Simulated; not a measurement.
# N₂ (triplet): correlated methods under varied settings

Aim: run N₂ (triplet) at one geometry under a spread of methods and options, and see what each costs and gives.

The runs use an electronic-structure code, Gaussian basis; the settings change from run to run.

19 further runs of the same task are left out: 8 that didn't finish, 11 set aside as unsound or not needed. Runs told in other sessions of the task aren't counted.

## Step 1: The geometry

The geometry is a PBE0/def2-TZVP stationary point (not a proven minimum).

2 atoms, charge 0, spin multiplicity 3.

Atoms are counted from 1 here; the program's logs count them from 0.

Bond lengths: N1–N2 1.266 Å.

## Step 2: MP2 on ROHF/6-31G*

in.yaml reads:

```yaml
crystal:
  periodic: [false, false, false]
  atoms:
    - {symbol: N, position_ang: [0.000000, 0.000000, 0.000000]}
    - {symbol: N, position_ang: [0.000000, 0.000000, 1.266308]}
basis:
  gaussian: {orbitals: "6-31G*"}
magnetization: {spin_polarized: false, initial_magnetization: 2}
correlation: {method: mp2, electrons: outside_noble_gas}
output: {forces: true}
```

On the command line:

```console
$ dft run in.yaml --threads 1 --pin off --events-out ev --progress --plain --max-ram 2393MiB
```

Output:

```text
Functional definition: HF
  name "HF"
  cite "Fock, Z. Phys. 61, 126 (1930) doi:10.1007/BF01340294"
  parent pbe
  exchange = exact_x
  correlation = 0
276 factors; integrals over basis functions are off by at most 1.4e-3 eV
mean field evaluation 1: about -2956.2832 eV, gradient 8.6e0 eV
mean field evaluation 2: about -2956.2837 eV, gradient 8.6e0 eV
mean field evaluation 4: about -2956.5854 eV, gradient 6.5e-1 eV
mean field evaluation 8: about -2956.5873 eV, gradient 1.4e-6 eV
mean field evaluation 16: about -2958.9050 eV, gradient 1.4e-1 eV
mean field evaluation 32: about -2958.9054 eV, gradient 6.4e-7 eV
mean field evaluation 64: about -2956.5873 eV, gradient 1.6e-3 eV
mean field -2958.90536635 eV, -108.7377665953 hartree, gradient 2.0e-6 eV, S^2 2.000000; 9 other end points of the search recorded, 0 dependent functions left out
mean field evaluation 96: about -2959.2145 eV, gradient 5.7e-4 eV
mean field evaluation 128: about -2959.2148 eV, gradient 1.4e-1 eV
mean field evaluation 160: about -2959.2145 eV, gradient 1.2e-2 eV
2 core orbitals not correlated: weight in the atoms' cores, before any rotation towards them, 1.000 or more for the frozen orbitals, at most 0.000 for the correlated occupied ones
reference -2958.90536635 eV, -108.7377665953 hartree; 6, 4 occupied and 22, 24 virtual orbitals, 276 factors
second order -6.85362380 eV of doubles, -0.15347064 eV of singles
the calculation of the forces begins
Total energy: -2965.91246079 eV, -108.9952725662 hartree
Atom 0 at     0.000000     0.000000     0.000000 Å, force    -0.000000    -0.000000    -2.125911 eV/Å
Atom 1 at     0.000000     0.000000     1.266308 Å, force     0.000000     0.000000     2.125911 eV/Å
Dipole moment:    -0.000000    -0.000000     0.000000 e Å
```

It took 0.6 s on 1 thread of Arm Neoverse V1, shared host.

## Step 3: NEVPT4(SD)(10,6)/cc-pVDZ

in.yaml reads:

```yaml
crystal:
  periodic: [false, false, false]
  atoms:
    - {symbol: N, position_ang: [0.000000, 0.000000, 0.000000]}
    - {symbol: N, position_ang: [0.000000, 0.000000, 1.266308]}
basis:
  gaussian: {orbitals: cc-pVDZ}
magnetization: {spin_polarized: false, initial_magnetization: 2}
hamiltonian: {pseudopotentials: {relativity: scalar}}
correlation: {method: fic_nevpt4_sd, electrons: all, active_space: {window: {electrons: 10, orbitals: 6}}}
accuracy: high
```

The command is unchanged.

Output (excerpt; [...] marks lines left out):

```text
Functional definition: HF
  name "HF"
  cite "Fock, Z. Phys. 61, 126 (1930) doi:10.1007/BF01340294"
  parent pbe
[...]
544 factors; integrals over basis functions are off by at most 2.3e-9 eV
[...]
mean field -2960.68816415 eV, -108.8032832058 hartree, gradient 2.0e-8 eV, S^2 2.000000; 9 other end points of the search recorded, 0 dependent functions left out
reference -2960.68816415 eV, -108.8032832058 hartree; 8, 6 occupied and 20, 22 virtual orbitals, 544 factors
state -2960.70280841 eV, -108.8038213725 hartree
state -2960.70280841 eV, -108.8038213725 hartree; corrected -2968.40911783 eV, -109.0870230202 hartree
Total energy: -2968.40911783 eV, -109.0870230202 hartree
Relativity: scalar
```

It took 0.96 s on 1 thread of Arm Neoverse V1, shared host.

From the report: 6 determinants; active occupations 2.00, 2.00, 2.00, 2.00, 1.00, 1.00.

## Step 4: CASSCF(6,7)/6-31G

in.yaml reads:

```yaml
crystal:
  periodic: [false, false, false]
  atoms:
    - {symbol: N, position_ang: [0.000000, 0.000000, 0.000000]}
    - {symbol: N, position_ang: [0.000000, 0.000000, 1.266308]}
basis:
  gaussian: {orbitals: 6-31G}
magnetization: {spin_polarized: false, initial_magnetization: 2}
correlation: {active_space: {window: {electrons: 6, orbitals: 7}}}
scf: {lower_state_search: off}
```

Launched as before.

Output:

```text
Functional definition: HF
  name "HF"
  cite "Fock, Z. Phys. 61, 126 (1930) doi:10.1007/BF01340294"
  parent pbe
  exchange = exact_x
  correlation = 0
these checks for a lower state are left out or cut short: stability, starts, cluster_reference, orbital_swaps, neighbouring_geometries, increment
269 factors; integrals over basis functions are off by at most 5.2e-5 eV
mean field evaluation 1: about -2955.0536 eV, gradient 8.9e0 eV
mean field evaluation 2: about -2955.0629 eV, gradient 9.0e0 eV
mean field evaluation 4: about -2955.4071 eV, gradient 5.4e-1 eV
mean field evaluation 8: about -2955.4082 eV, gradient 1.7e-4 eV
mean field -2955.40823978 eV, -108.6092495644 hartree, gradient 1.6e-6 eV, S^2 2.000000; 0 other end points of the search recorded, 0 dependent functions left out
reference -2955.40823978 eV, -108.6092495644 hartree; 8, 6 occupied and 10, 12 virtual orbitals, 269 factors
state -2960.77547815 eV, -108.8064919365 hartree
Total energy: -2960.77547815 eV, -108.8064919365 hartree
Checks for a lower state left out: stability, starts, cluster_reference, orbital_swaps, neighbouring_geometries, increment
```

Wall time 1.2 s (1 thread of Arm Neoverse V1, shared host).

From the report: 1,225 determinants; active occupations 1.97, 1.48, 1.39, 0.60, 0.52, 0.03, 0.00.

## Step 5: HF (ROHF)/cc-pVDZ

in.yaml reads:

```yaml
crystal:
  periodic: [false, false, false]
  atoms:
    - {symbol: N, position_ang: [0.000000, 0.000000, 0.000000]}
    - {symbol: N, position_ang: [0.000000, 0.000000, 1.266308]}
basis:
  gaussian: {orbitals: cc-pVDZ}
magnetization: {spin_polarized: false, initial_magnetization: 2}
hamiltonian: {xc: hf}
scf: {lower_state_search: light}
output: {orbitals: {seedname: orbitals}}
```

Launched as before.

Output:

```text
Functional definition: HF
  name "HF"
  cite "Fock, Z. Phys. 61, 126 (1930) doi:10.1007/BF01340294"
  parent pbe
  exchange = exact_x
  correlation = 0
274 factors; integrals over basis functions are off by at most 1.5e-3 eV
mean field evaluation 1: about -2956.5955 eV, gradient 8.7e0 eV
mean field evaluation 2: about -2956.5995 eV, gradient 8.7e0 eV
mean field evaluation 4: about -2956.9037 eV, gradient 6.5e-1 eV
mean field evaluation 8: about -2956.9054 eV, gradient 1.5e-4 eV
mean field evaluation 16: about -2959.0871 eV, gradient 4.0e0 eV
mean field evaluation 32: about -2959.0364 eV, gradient 1.5e0 eV
mean field -2959.18498058 eV, -108.7480422287 hartree, gradient 9.7e-6 eV, S^2 2.000000; 3 other end points of the search recorded, 0 dependent functions left out
reference -2959.18498058 eV, -108.7480422287 hartree; 8, 6 occupied and 20, 22 virtual orbitals, 274 factors
Total energy: -2959.18498058 eV, -108.7480422287 hartree
```

Wall time 0.18 s (1 thread of Arm Neoverse V1, shared host).

## Step 6: CCSDT on ROHF/6-31G

in.yaml reads:

```yaml
crystal:
  periodic: [false, false, false]
  atoms:
    - {symbol: N, position_ang: [0.000000, 0.000000, 0.000000]}
    - {symbol: N, position_ang: [0.000000, 0.000000, 1.266308]}
basis:
  gaussian: {orbitals: 6-31G}
magnetization: {spin_polarized: false, initial_magnetization: 2}
hamiltonian: {pseudopotentials: {relativity: none}}
correlation: {method: ccsdt, electrons: outside_noble_gas}
```

Launched as before.

Output (excerpt; [...] marks lines left out):

```text
Functional definition: HF
  name "HF"
  cite "Fock, Z. Phys. 61, 126 (1930) doi:10.1007/BF01340294"
  parent pbe
[...]
405 factors; integrals over basis functions are off by at most 2.7e-8 eV
[...]
mean field -2957.38309218 eV, -108.6818240514 hartree, gradient 1.8e-6 eV, S^2 2.000000; 10 other end points of the search recorded, 0 dependent functions left out
[...]
determinant -2957.38309218 eV, -108.6818240514 hartree, with singles and doubles -2962.63329575 eV, -108.8747654739 hartree
determinant -2956.21673794 eV, -108.6389613238 hartree, with singles and doubles -2961.33888796 eV, -108.8271968649 hartree
determinant -2955.40825707 eV, -108.6092501996 hartree, with singles and doubles -2961.86529884 eV, -108.8465421079 hartree
2 core orbitals not correlated: weight in the atoms' cores, before any rotation towards them, 1.000 or more for the frozen orbitals, at most 0.000 for the correlated occupied ones
reference -2957.38309218 eV, -108.6818240514 hartree; 6, 4 occupied and 10, 12 virtual orbitals, 405 factors
second order -4.56632350 eV of doubles, -0.03866450 eV of singles
cycle   1  -4.73206842 eV  change   -1.3e-1 eV  update   7.1e-2
[...]
cycle  22  -5.87455915 eV  change    2.6e-8 eV  update   6.0e-8
WARN: these amplitudes may be one of several solutions (largest doubles amplitude 0.95, level shift 0.00 eV)
Total energy: -2963.25765133 eV, -108.8977101182 hartree
```

Run time: 1.9 s. Hardware: 1 thread of Arm Neoverse V1, shared host.

From the report: correlation -5.8746 eV; T1 0.015; largest double amplitude 0.95. The report flags that the cluster equations may have other roots.

## Step 7: CISD/def2-mTZVP

in.yaml reads:

```yaml
crystal:
  periodic: [false, false, false]
  atoms:
    - {symbol: N, position_ang: [0.000000, 0.000000, 0.000000]}
    - {symbol: N, position_ang: [0.000000, 0.000000, 1.266308]}
basis:
  gaussian: {orbitals: def2-mTZVP}
magnetization: {spin_polarized: false, initial_magnetization: 2}
hamiltonian: {pseudopotentials: {relativity: none}}
correlation: {active_space: {ras: {orbitals: [6, 2, 30], electrons: 14, max_holes: 2, max_particles: 2}, fixed_orbitals: true}}
output: {forces: true}
```

Launched as before.

Output (excerpt; [...] marks lines left out):

```text
Functional definition: HF
  name "HF"
  cite "Fock, Z. Phys. 61, 126 (1930) doi:10.1007/BF01340294"
  parent pbe
[...]
310 factors; integrals over basis functions are off by at most 1.3e-3 eV
[...]
mean field -2959.82839752 eV, -108.7716873651 hartree, gradient 3.9e-6 eV, S^2 2.000000; 10 other end points of the search recorded, 0 dependent functions left out
reference -2959.82839752 eV, -108.7716873651 hartree; 8, 6 occupied and 30, 32 virtual orbitals, 310 factors
state -2968.25157053 eV, -109.0812332638 hartree
[...]
Total energy: -2968.25157053 eV, -109.0812332638 hartree
Atom 0 at     0.000000     0.000000     0.000000 Å, force     0.000000     0.000000    -0.702146 eV/Å
Atom 1 at     0.000000     0.000000     1.266308 Å, force    -0.000000    -0.000000     0.702146 eV/Å
Dipole moment:     0.000000     0.000000    -0.000000 e Å
```

It took 8.5 s on 1 thread of Arm Neoverse V1, shared host.

From the report: 42,806 determinants.

## Step 8: CASSCF(2,6)/def2-SVP

in.yaml reads:

```yaml
crystal:
  periodic: [false, false, false]
  atoms:
    - {symbol: N, position_ang: [0.000000, 0.000000, 0.000000]}
    - {symbol: N, position_ang: [0.000000, 0.000000, 1.266308]}
basis:
  gaussian: {orbitals: def2-SVP}
magnetization: {spin_polarized: false, initial_magnetization: 2}
correlation: {active_space: {window: {electrons: 2, orbitals: 6}}}
accuracy: high
scf: {lower_state_search: light}
output: {forces: true}
```

Launched as before.

Output (excerpt; [...] marks lines left out):

```text
Functional definition: HF
  name "HF"
  cite "Fock, Z. Phys. 61, 126 (1930) doi:10.1007/BF01340294"
  parent pbe
[...]
576 factors; integrals over basis functions are off by at most 2.9e-9 eV
[...]
mean field -2956.32842769 eV, -108.6430658463 hartree, gradient 2.2e-8 eV, S^2 2.000000; 10 other end points of the search recorded, 0 dependent functions left out
reference -2956.32842769 eV, -108.6430658463 hartree; 8, 6 occupied and 20, 22 virtual orbitals, 576 factors
state -2956.34416455 eV, -108.6436441651 hartree
[...]
Total energy: -2956.34416455 eV, -108.6436441651 hartree
Atom 0 at     0.000000     0.000000     0.000000 Å, force    -0.000000     0.000000     3.069286 eV/Å
Atom 1 at     0.000000     0.000000     1.266308 Å, force     0.000000    -0.000000    -3.069286 eV/Å
Dipole moment:     0.000000    -0.000000    -0.000000 e Å
```

It took 2.6 s on 1 thread of Arm Neoverse V1, shared host.

From the report: 36 determinants; active occupations 1.00, 1.00, 0.00, 0.00, 0.00, 0.00.

## Step 9: MP2 on ROHF/def2-SVPD

in.yaml reads:

```yaml
crystal:
  periodic: [false, false, false]
  atoms:
    - {symbol: N, position_ang: [0.000000, 0.000000, 0.000000]}
    - {symbol: N, position_ang: [0.000000, 0.000000, 1.266308]}
basis:
  gaussian: {orbitals: def2-SVPD, fitting: {mean_field: def2-universal-jkfit}}
magnetization: {spin_polarized: false, initial_magnetization: 2}
hamiltonian: {pseudopotentials: {relativity: none}}
correlation: {method: mp2, electrons: all}
output: {forces: true}
```

Launched as before.

Output (excerpt; [...] marks lines left out):

```text
Functional definition: HF
  name "HF"
  cite "Fock, Z. Phys. 61, 126 (1930) doi:10.1007/BF01340294"
  parent pbe
[...]
154 factors; integrals over basis functions are off by at most 2.3e-1 eV
[...]
mean field -2956.46233871 eV, -108.6479869855 hartree, gradient 1.9e-6 eV, S^2 2.000000; 10 other end points of the search recorded, 0 dependent functions left out
[...]
reference -2956.46233871 eV, -108.6479869855 hartree; 8, 6 occupied and 32, 34 virtual orbitals, 154 factors
second order -7.18693310 eV of doubles, -0.16620083 eV of singles
[...]
Total energy: -2963.81547264 eV, -108.9182096733 hartree
Atom 0 at     0.000000     0.000000     0.000000 Å, force     0.000000     0.000000    -1.381007 eV/Å
Atom 1 at     0.000000     0.000000     1.266308 Å, force    -0.000000    -0.000000     1.381007 eV/Å
Dipole moment:    -0.000000    -0.000000     0.000000 e Å
```

It took 0.67 s on 1 thread of Arm Neoverse V1, shared host.

## Step 10: CISDT/6-31G

in.yaml reads:

```yaml
crystal:
  periodic: [false, false, false]
  atoms:
    - {symbol: N, position_ang: [0.000000, 0.000000, 0.000000]}
    - {symbol: N, position_ang: [0.000000, 0.000000, 1.266308]}
basis:
  gaussian: {orbitals: 6-31G, fitting: {mean_field: def2-universal-jkfit}}
magnetization: {spin_polarized: false, initial_magnetization: 2}
correlation: {active_space: {ras: {orbitals: [6, 2, 10], electrons: 14, max_holes: 3, max_particles: 3}, fixed_orbitals: true}}
accuracy: high
```

Launched as before.

Output:

```text
Functional definition: HF
  name "HF"
  cite "Fock, Z. Phys. 61, 126 (1930) doi:10.1007/BF01340294"
  parent pbe
  exchange = exact_x
  correlation = 0
154 factors; integrals over basis functions are off by at most 3.8e-3 eV
mean field evaluation 1: about -2955.0630 eV, gradient 9.0e0 eV
mean field evaluation 2: about -2955.3826 eV, gradient 3.0e0 eV
mean field evaluation 4: about -2955.4071 eV, gradient 6.7e-2 eV
mean field evaluation 8: about -2955.6328 eV, gradient 1.5e0 eV
mean field evaluation 16: about -2955.8246 eV, gradient 1.3e0 eV
mean field evaluation 32: about -2957.3811 eV, gradient 4.3e-1 eV
mean field -2957.38228164 eV, -108.6817942646 hartree, gradient 5.3e-9 eV, S^2 2.000000; 9 other end points of the search recorded, 0 dependent functions left out
reference -2957.38228164 eV, -108.6817942646 hartree; 8, 6 occupied and 10, 12 virtual orbitals, 154 factors
state -2963.10463346 eV, -108.8920868152 hartree
Total energy: -2963.10463346 eV, -108.8920868152 hartree
```

It took 11 s on 1 thread of Arm Neoverse V1, shared host.

From the report: 89,328 determinants.

## Step 11: All runs side by side

 † marks a result that the program doubts.

```csv
level,correlated,functions,energy (eV),time
MP2 on ROHF/6-31G*,outside noble gas,30,-2965.9125,0.6 s
"NEVPT4(SD)(10,6)/cc-pVDZ (relativity set)",all,28,-2968.4091,0.96 s
"CASSCF(6,7)/6-31G",,18,-2960.7755,1.2 s
HF (ROHF)/cc-pVDZ,,28,-2959.1850,0.18 s
CCSDT on ROHF/6-31G †,outside noble gas,18,-2963.2577,1.9 s
CISD/def2-mTZVP,all,38,-2968.2516,8.5 s
"CASSCF(2,6)/def2-SVP",,28,-2956.3442,2.6 s
MP2 on ROHF/def2-SVPD,all,40,-2963.8155,0.67 s
CISDT/6-31G,all,18,-2963.1046,11 s
```

## Step 12: Summary of results

```
quantity                      value
    runs                          9
quickest  HF (ROHF)/cc-pVDZ, 0.18 s
 slowest          CISDT/6-31G, 11 s
```

In words: Total energies in different bases, with other cores or another treatment of relativity can't be set against each other. CISDT/6-31G took 58 times as long as HF (ROHF)/cc-pVDZ; the jobs differ in more than the method.

Huber and Herzberg's tables give the ground state of this molecule as 1Σg+; the runs here treat another spin state.
